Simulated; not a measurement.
# Al₂H (doublet): trial inputs and their diagnosis at scale of all distances = 1.493

1 input is run for Al₂H (doublet) as typed; the log has to tell whether the result can be used and what must change.

Computed with an electronic-structure code, Gaussian basis. Level: the settings change from run to run.

19 further runs of the same task are left out: 1 for a known fault of the program, 1 for a mislabelled method, 14 that didn't finish, 3 set aside as unsound or not needed.

## 1. The system

The geometry derives from a PBE0/def2-TZVP stationary point (not a proven minimum). All distances are scaled together.

3 atoms, charge 0, spin multiplicity 2.

Atoms are counted from 1 here; the program's logs count them from 0.

No contacts short enough for the rule that draws bonds.

## 2. Try 1

in.yaml reads:

```yaml
crystal:
  periodic: [false, false, false]
  atoms:
    - {symbol: Al, position_ang: [0.000000, 0.000000, 0.526386]}
    - {symbol: Al, position_ang: [0.000000, 0.000000, -3.470282]}
    - {symbol: H, position_ang: [0.000000, 0.000000, 2.943896]}
basis:
  gaussian: {orbitals: 6-31G}
magnetization: {spin_polarized: false, initial_magnetization: 1}
correlation: {active_space: {ras: {orbitals: [13, 1, 14], electrons: 47, max_holes: 2, max_particles: 2}, fixed_orbitals: true}}
accuracy: high
scf: {lower_state_search: off}
output: {forces: true}
```

Started as:

```sh
$ dft run in.yaml --threads 1 --pin off --events-out ev --progress --plain --max-ram 2393MiB
```

Log:

```text
Functional definition: HF
  name "HF"
  cite "Fock, Z. Phys. 61, 126 (1930) doi:10.1007/BF01340294"
  parent pbe
  exchange = exact_x
  correlation = 0
these checks for a lower state are left out or cut short: starts, cluster_reference, orbital_swaps, neighbouring_geometries, increment
559 factors; integrals over basis functions are off by at most 2.9e-9 eV
mean field evaluation 1: about -13174.9521 eV, gradient 9.5e0 eV
mean field evaluation 2: about -13174.9528 eV, gradient 9.5e0 eV
mean field evaluation 4: about -13176.7121 eV, gradient 1.7e0 eV
mean field evaluation 8: about -13176.7994 eV, gradient 1.7e-1 eV
mean field evaluation 16: about -13176.8016 eV, gradient 2.0e-8 eV
mean field -13176.80157005 eV, -484.2385261423 hartree, gradient 2.1e-8 eV, S^2 0.750000; 0 other end points of the search recorded, 0 dependent functions left out
reference -13176.80157005 eV, -484.2385261423 hartree; 14, 13 occupied and 14, 15 virtual orbitals, 559 factors
Error: 47 electrons in 28 orbitals form no window around the highest filled level of the reference
```


**Diagnosis.** The run stopped with an error. The electron count of the restricted space is wrong. Cure: count the correlated electrons again.

## 3. Summary

| try | level | ended | cause | time |
| --- | --- | --- | --- | --- |
| 1 | CISD/6-31G | stopped by an error | the electron count of the restricted space is wrong | 0.42 s |

1 stopped by an error.

Time and hardware: a run of the calculation behind this (3 atoms in its input) lasted 0.42 s of wall time on one thread of Intel Xeon Platinum 8488C. The host was shared, and the program was a development build.
